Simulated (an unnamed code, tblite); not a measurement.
**Loss of C2H4: C3H4O2 → CO2 + C2H4**

Gas-phase species: C3H4O2 (2-oxetanone) `O=C1CCO1`, singlet; CO2 (carbon dioxide) `O=C=O`, singlet; C2H4 (ethylene) `C=C`, singlet. This is a balance of energies; it says nothing on the path, which may need atoms to shift.

Shapes, held fixed at every level: PBE0-D4/def2-TZVP. Programs: unnamed code, tblite 0.8.0. The zero-point and thermal change to 298 K, harmonic and unscaled (PBE0-D4/def2-TZVP), is -9.9 kJ/mol.

**What was measured.** Tabulated heats of formation (Active Thermochemical Tables, CRC Handbook of Chemistry and Physics): C3H4O2 -282.9 (CRC); CO2 -393.5 (ATcT); C2H4 +52.6 (ATcT) kJ/mol, which give ΔH(298 K) = -58.0 kJ/mol.

| level | kind | ΔH (kJ/mol) | computed − measured |
| --- | --- | --- | --- |
| GFN2-xTB | semi-empirical | -21.0 | +37.1 |
| HF/def2-SVP | Hartree–Fock | -85.9 | -27.9 |
| B3LYP-D4/def2-TZVPP | global hybrid | -69.6 | -11.6 |
| BHLYP-D4/def2-TZVPP | global hybrid | -58.0 | 0.0 |
| PBE0-D4/def2-TZVPP | global hybrid | -31.9 | +26.1 |
| wB97X-V/def2-TZVPP | range-separated hybrid | -36.0 | +22.0 |
| MP2/def2-SVP | perturbation theory | -75.8 | -17.7 |
| CCSD/def2-TZVPP | coupled cluster or CI | -60.8 | -2.8 |
| CCSD(T)/CBS estimate | coupled cluster or CI | -57.4 | +0.6 |

Nearest: BHLYP-D4/def2-TZVPP (0.0); farthest: GFN2-xTB (+37.1). 3 of 9 levels lie within 10 kJ/mol. The CBS estimate extrapolates MP2 from def2-TZVPP and def2-QZVPP and adds CCSD(T) − MP2 in the triple-zeta set, cores frozen.

Run times: MP2/def2-QZVPP single point in the unnamed code (9 atoms), 13 s on 4 threads. Each time covers all that its run computed. The hosts were shared with other jobs. The unnamed code was a development build.
